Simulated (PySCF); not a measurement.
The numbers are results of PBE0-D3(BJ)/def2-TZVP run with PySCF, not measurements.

```python
import json, numpy as np
from pyscf import gto, dft
from fastk import lowrank_exchange
atoms = """
C     -0.354740    -0.018339    -0.025556
O      0.982665    -0.406424    -0.239915
H     -0.984530    -0.743589    -0.541651
H     -0.572829     0.975312    -0.436399
H     -0.627221    -0.026060     1.037171
H      1.556655     0.219099     0.206349
"""
def scf(charge, spin, dm0=None):
    mol = gto.M(atom=atoms, basis='def2-tzvp', ecp={}, charge=charge, spin=spin, verbose=4, max_memory=5040)
    mf = dft.KS(mol, xc='pbe0').density_fit(auxbasis="def2-universal-jkfit")
    mf.disp = 'd3bj'
    mf.grids.level = 3
    mf.conv_tol = 1e-8
    mf.max_cycle = 60
    mf.kernel(dm0)
    if not mf.converged:
        mf = mf.newton().run(mf.mo_coeff, mf.mo_occ).undo_soscf()
    return mf
mf = scf(0, 0)
lowrank_exchange(mf)  # same exchange matrices as the stock routine, built faster for response steps
e, occ = np.ravel(mf.mo_energy), np.ravel(mf.mo_occ)
ev = 27.211386245988
occupied, empty = np.sort(e[occ > 0]) * ev, np.sort(e[occ == 0]) * ev
print("highest occupied levels (eV):", np.round(occupied[-6:], 3))
print("lowest empty levels (eV):", np.round(empty[:6], 3))
res = dict(converged=bool(mf.converged), energy=mf.e_tot, dispersion=float(mf.get_dispersion()) if mf.do_disp() else 0.0, nlc=bool(mf.do_nlc()), nao=mf.mol.nao, cycles=mf.cycles,
           occupied=occupied[-8:].tolist(), empty=empty[:8].tolist(), dipole=mf.dip_moment().tolist(), s2=float(mf.spin_square()[0]),
           mulliken=mf.mulliken_pop(verbose=3)[1].tolist(), meta_lowdin=mf.mulliken_meta(verbose=3)[1].tolist())
mf.grids = dft.gen_grid.Grids(mf.mol).set(level=1).build()  # coarser grid for the response steps
res["stable_to_uks"] = bool(mf.stability(internal=False, external=True, return_status=True)[3])
for singlet, n in ((True, 6), (False, 3)):
    td = mf.TDA(); td.singlet = singlet; td.nstates = n; td.conv_tol = 1e-4; td.kernel(); td.analyze(verbose=3)
    res["singlets" if singlet else "triplets"] = dict(e=(td.e * ev).tolist(), converged=np.ravel(td.converged).tolist(), f=td.oscillator_strength().tolist() if singlet else None)
dm = mf.make_rdm1()
res["vertical"] = []
for charge, spin in [(1, 1)]:
    ion = scf(charge, spin, np.array([dm / 2, dm / 2]) if dm.ndim == 2 else dm.sum(0))
    res["vertical"].append(dict(charge=charge, spin=spin, energy=ion.e_tot, converged=bool(ion.converged), s2=float(ion.spin_square()[0]), homo=float(np.ravel(ion.mo_energy)[np.ravel(ion.mo_occ) > 0].max() * ev)))
json.dump(res, open("result.json", "w"))
```

Output (fastk is a local helper that only speeds up exchange builds; the second block of atomic charges is the meta-Löwdin one):

```
nuclear repulsion = 40.4594803529686
number of shells = 38
number of NR pGTOs = 124
number of NR cGTOs = 86
basis = def2-tzvp
ecp = {}

******** <class 'pyscf.df.df_jk.DFRKS'> ********
method = DFRKS
initial guess = minao
damping factor = 0
level_shift factor = 0
DIIS = <class 'pyscf.scf.diis.CDIIS'>
diis_start_cycle = 1
diis_space = 8
diis_damp = 0
SCF conv_tol = 1e-08
SCF conv_tol_grad = None
SCF max_cycles = 60
direct_scf = False
XC library pyscf.dft.libxc version 7.1.2
    S. Lehtola, C. Steigemann, M. J. T. Oliveira, and M. A. L. Marques,  SoftwareX 7, 1–5 (2018)
XC functionals = pbe0
    C. Adamo and V. Barone,  J. Chem. Phys. 110, 6158 (1999)
    M. Ernzerhof and G. E. Scuseria,  J. Chem. Phys. 110, 5029 (1999)
radial grids:
    Treutler-Ahlrichs [JCP 102, 346 (1995); DOI:10.1063/1.469408] (M4) radial grids

becke partition: Becke, JCP 88, 2547 (1988); DOI:10.1063/1.454033
grids dens level: 3
symmetrized grids: False
small_rho_cutoff = 0
Initial guess from minao.
tot grids = 67432
******** <class 'pyscf.df.df.DF'> ********
auxbasis = def2-universal-jkfit
Calc dispersion correction with DFTD3.
Parameters: xc=pbe0, version=d3bj, atm=False
init E= -115.644961559191
  HOMO = -0.361685081274377  LUMO = 0.00045208860521484  gap/eV = 9.85425
cycle= 1 E= -115.574971929057  delta_E= 0.07  |g|= 0.593  |ddm|= 1.51
  HOMO = -0.158245820932276  LUMO = 0.055161973909108  gap/eV = 5.80712
cycle= 2 E= -115.500567580859  delta_E= 0.0744  |g|= 0.883  |ddm|= 0.884
  HOMO = -0.290762853422891  LUMO = 0.0390804804168603  gap/eV = 8.97549
cycle= 3 E= -115.638415520135  delta_E= -0.138  |g|= 0.045  |ddm|= 0.555
  HOMO = -0.290233443408244  LUMO = 0.0405185766606877  gap/eV = 9.00022
cycle= 4 E= -115.638738572831  delta_E= -0.000323  |g|= 0.0189  |ddm|= 0.03
  HOMO = -0.289137181157365  LUMO = 0.0410282762636633  gap/eV = 8.98426
cycle= 5 E= -115.638816157081  delta_E= -7.76e-05  |g|= 0.00448  |ddm|= 0.0123
  HOMO = -0.289680174922307  LUMO = 0.0407804586273777  gap/eV = 8.99229
cycle= 6 E= -115.638820394523  delta_E= -4.24e-06  |g|= 0.000297  |ddm|= 0.00267
  HOMO = -0.289671833878  LUMO = 0.0408017012664246  gap/eV = 8.99264
cycle= 7 E= -115.638820416295  delta_E= -2.18e-08  |g|= 7.21e-05  |ddm|= 0.000298
  HOMO = -0.289679469070673  LUMO = 0.0407951527462664  gap/eV = 8.99267
cycle= 8 E= -115.63882041768  delta_E= -1.39e-09  |g|= 9.24e-06  |ddm|= 6.44e-05
  HOMO = -0.28967715412384  LUMO = 0.040796396070256  gap/eV = 8.99264
Extra cycle  E= -115.638820417692  delta_E= -1.17e-11  |g|= 6.72e-06  |ddm|= 9.14e-06
converged SCF energy = -115.638820417692
highest occupied levels (eV): [-19.121 -14.308 -12.357 -12.006  -9.527  -7.883]
lowest empty levels (eV): [1.11  2.233 3.486 3.571 4.112 6.179]
Calc dispersion correction with DFTD3.
Parameters: xc=pbe0, version=d3bj, atm=False
Dipole moment(X, Y, Z, Debye): -0.39472,  1.35196,  0.90416
 ** Mulliken atomic charges  **
charge of    0C =     -0.19376
charge of    1O =     -0.45806
charge of    2H =      0.12730
charge of    3H =      0.10832
charge of    4H =      0.10830
charge of    5H =      0.30790
 ** Mulliken atomic charges  **
charge of    0C =     -0.12476
charge of    1O =     -0.53771
charge of    2H =      0.12707
charge of    3H =      0.09828
charge of    4H =      0.09828
charge of    5H =      0.33884
tot grids = 20248
rhf_real2complex: lowest eigs of H = [0.25871573 0.31282118 0.32446122]
<class 'pyscf.df.df_jk.DFRKS'> wavefunction is stable in the real -> complex stability analysis
rhf_external: lowest eigs of H = [0.23688612 0.28624903 0.29074992]
<class 'pyscf.df.df_jk.DFRKS'> wavefunction is stable in the RHF/RKS -> UHF/UKS stability analysis

******** <class 'pyscf.tdscf.rks.TDA'> for <class 'pyscf.df.df_jk.DFRKS'> ********
nstates = 6 singlet
deg_eia_thresh = 1.000e-03
wfnsym = None
conv_tol = 0.0001
eigh lindep = 1e-12
eigh level_shift = 0
eigh max_cycle = 100

Excitation energies (eV)
[ 7.2147128   8.68372052  9.01239146  9.72836581 10.11318797 10.22070677]

** Singlet excitation energies and oscillator strengths **
Excited State   1:      7.21471 eV    171.85 nm  f=0.0000
Excited State   2:      8.68372 eV    142.78 nm  f=0.0627
Excited State   3:      9.01239 eV    137.57 nm  f=0.0016
Excited State   4:      9.72837 eV    127.45 nm  f=0.0070
Excited State   5:     10.11319 eV    122.60 nm  f=0.0501
Excited State   6:     10.22071 eV    121.31 nm  f=0.0178

******** <class 'pyscf.tdscf.rks.TDA'> for <class 'pyscf.df.df_jk.DFRKS'> ********
nstates = 3 triplet
deg_eia_thresh = 1.000e-03
wfnsym = None
conv_tol = 0.0001
eigh lindep = 1e-12
eigh level_shift = 0
eigh max_cycle = 100

Excitation energies (eV)
[6.78688785 8.240128   8.47738586]

** Triplet excitation energies and oscillator strengths **
Excited State   1:      6.78689 eV    182.68 nm  f=0.0000
Excited State   2:      8.24013 eV    150.46 nm  f=0.0000
Excited State   3:      8.47739 eV    146.25 nm  f=0.0000

nuclear repulsion = 40.4594803529686
number of shells = 38
number of NR pGTOs = 124
number of NR cGTOs = 86
basis = def2-tzvp
ecp = {}

******** <class 'pyscf.df.df_jk.DFUKS'> ********
method = DFUKS
initial guess = minao
damping factor = 0
level_shift factor = 0
DIIS = <class 'pyscf.scf.diis.CDIIS'>
diis_start_cycle = 1
diis_space = 8
diis_damp = 0
SCF conv_tol = 1e-08
SCF conv_tol_grad = None
SCF max_cycles = 60
direct_scf = False
number electrons alpha = 9  beta = 8
XC library pyscf.dft.libxc version 7.1.2
    S. Lehtola, C. Steigemann, M. J. T. Oliveira, and M. A. L. Marques,  SoftwareX 7, 1–5 (2018)
XC functionals = pbe0
    C. Adamo and V. Barone,  J. Chem. Phys. 110, 6158 (1999)
    M. Ernzerhof and G. E. Scuseria,  J. Chem. Phys. 110, 5029 (1999)
radial grids:
    Treutler-Ahlrichs [JCP 102, 346 (1995); DOI:10.1063/1.469408] (M4) radial grids

becke partition: Becke, JCP 88, 2547 (1988); DOI:10.1063/1.454033
grids dens level: 3
symmetrized grids: False
small_rho_cutoff = 0
tot grids = 67432
******** <class 'pyscf.df.df.DF'> ********
auxbasis = def2-universal-jkfit
Calc dispersion correction with DFTD3.
Parameters: xc=pbe0, version=d3bj, atm=False
init E= -115.638820417692
  alpha nocc = 9  HOMO = -0.289679566364267  LUMO = 0.0407955309696
  beta  nocc = 8  HOMO = -0.350121183209779  LUMO = -0.28967956636426

WARN: HOMO -0.289679566364267 >= LUMO -0.28967956636426

cycle= 1 E= -115.163618961749  delta_E= 0.475  |g|= 0.418  |ddm|= 0.529
  alpha nocc = 9  HOMO = -0.727005569335006  LUMO = -0.267357700785183
  beta  nocc = 8  HOMO = -0.72065694675392  LUMO = -0.638505472084741
  HOMO = -0.720656946754  LUMO = -0.638505472085  gap/eV = 2.23546
cycle= 2 E= -115.053813909357  delta_E= 0.11  |g|= 0.722  |ddm|= 0.536
  alpha nocc = 9  HOMO = -0.705652876743514  LUMO = -0.21937240282314
  beta  nocc = 8  HOMO = -0.693269760695607  LUMO = -0.53563163421958
  HOMO = -0.693269760696  LUMO = -0.53563163422  gap/eV = 4.28955
cycle= 3 E= -115.237678884212  delta_E= -0.184  |g|= 0.103  |ddm|= 0.312
  alpha nocc = 9  HOMO = -0.677816400409178  LUMO = -0.208614884293706
  beta  nocc = 8  HOMO = -0.667065421343761  LUMO = -0.510536744202827
  HOMO = -0.667065421344  LUMO = -0.510536744203  gap/eV = 4.25936
cycle= 4 E= -115.242033067074  delta_E= -0.00435  |g|= 0.0277  |ddm|= 0.0637
  alpha nocc = 9  HOMO = -0.678814467153244  LUMO = -0.207815688849831
  beta  nocc = 8  HOMO = -0.66817439176581  LUMO = -0.503126353633952
  HOMO = -0.668174391766  LUMO = -0.503126353634  gap/eV = 4.49119
cycle= 5 E= -115.242543021003  delta_E= -0.00051  |g|= 0.00906  |ddm|= 0.0217
  alpha nocc = 9  HOMO = -0.678312900999882  LUMO = -0.208746059047488
  beta  nocc = 8  HOMO = -0.667985959388439  LUMO = -0.502546007474848
  HOMO = -0.667985959388  LUMO = -0.502546007475  gap/eV = 4.50185
cycle= 6 E= -115.242599898142  delta_E= -5.69e-05  |g|= 0.00402  |ddm|= 0.00822
  alpha nocc = 9  HOMO = -0.678459972530113  LUMO = -0.20902330139824
  beta  nocc = 8  HOMO = -0.668221669054208  LUMO = -0.50255784592591
  HOMO = -0.668221669054  LUMO = -0.502557845926  gap/eV = 4.50794
cycle= 7 E= -115.242609777757  delta_E= -9.88e-06  |g|= 0.000661  |ddm|= 0.00338
  alpha nocc = 9  HOMO = -0.678380154412321  LUMO = -0.209136617945799
  beta  nocc = 8  HOMO = -0.668166304554681  LUMO = -0.502533612018343
  HOMO = -0.668166304555  LUMO = -0.502533612018  gap/eV = 4.50710
cycle= 8 E= -115.24261024075  delta_E= -4.63e-07  |g|= 8.24e-05  |ddm|= 0.000962
  alpha nocc = 9  HOMO = -0.67838698310945  LUMO = -0.209119357231661
  beta  nocc = 8  HOMO = -0.668166859884213  LUMO = -0.502527219130148
  HOMO = -0.668166859884  LUMO = -0.50252721913  gap/eV = 4.50728
cycle= 9 E= -115.242610248619  delta_E= -7.87e-09  |g|= 4.18e-05  |ddm|= 0.000122
  alpha nocc = 9  HOMO = -0.678379737715335  LUMO = -0.209127387982786
  beta  nocc = 8  HOMO = -0.668161490270364  LUMO = -0.50253621653372
  HOMO = -0.66816149027  LUMO = -0.502536216534  gap/eV = 4.50689
Extra cycle  E= -115.242610248353  delta_E= 2.65e-10  |g|= 5.7e-05  |ddm|= 5.11e-05
converged SCF energy = -115.242610248353  <S^2> = 0.75489336  2S+1 = 2.0048874
```

Cost: around 50 core-seconds (rough).
